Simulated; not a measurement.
How far a parabola holds: energy against volume of rock-salt LiI

Rock-salt LiI, treated with LDA (plane waves, PAW). Numerical settings: plane-wave cutoff 520 eV, 10×10×10 k mesh, Fermi–Dirac smearing 0.01 eV, scalar-relativistic PAW data made under PBE. The cell has no free parameter but its volume, all volumes share cutoff and mesh, and the runs aren't spin-polarised. Energies are free energies at the run's smearing, counted from the lowest row; static lattice.

```csv
V (Å³/atom),E (meV/atom)
22.982,?
23.471,3.38
23.960,0.81
24.449,0.00
24.938,0.76
25.427,2.92
```

The 5 complete rows are fitted with a parabola, E against V. With u = V - 24.4, the rows have u = -0.9290, -0.4400, 0.0490, 0.5380, 1.0270. Least squares gives E = 0.016 - 0.5213·u + 3.2948·u². Residuals (row less fit): 0.036, -0.073, 0.002, 0.071, -0.036; standard error 0.081 (degrees of freedom: 2). The fitted curve has its minimum at V = 24.5, where E = 0.00. Its curvature is d²E/dV² = 2 × 3.2948 meV/Å⁶, so B = V0·d²E/dV² × 0.1602 = 25.8 GPa.

Question: Estimate the missing E (V = 22.982); what did the run itself give?

Answer: u = -1.4180, so E = 0.016 - 0.5213 × (-1.4180) + 3.2948 × (-1.4180)² = 7.380 meV/atom. The calculation gives 7.91 meV/atom, 0.530 meV/atom above the prediction (6.7 % of the range of E in the table). The row lies outside the fitted rows, so this is an extrapolation. From the scatter of the fitted rows alone, a prediction at this place has a standard error of 0.191 meV/atom, so the miss is 2.8 times that.

The residuals are curvature that a parabola lacks, not noise. A solid that stiffens under compression and softens on expansion lies above the parabola at the compressed end and under it at the expanded end, as this row does. A third-order Birch-Murnaghan fit to the whole scan has B0 = 25.7 GPa. Only scans are tabulated whose curvature falls smoothly with volume, and where the parabola meets the shown rows within 5 % of their range and misses the end by 0.1 meV or more.

Measured, for comparison: bulk modulus 24 GPa (0 K, extrapolated to 0 K; as tabulated in Doll and Stoll (1998), arXiv:cond-mat/9801031). Computed less measured: bulk modulus +7 %.

Spin–orbit coupling is not included.
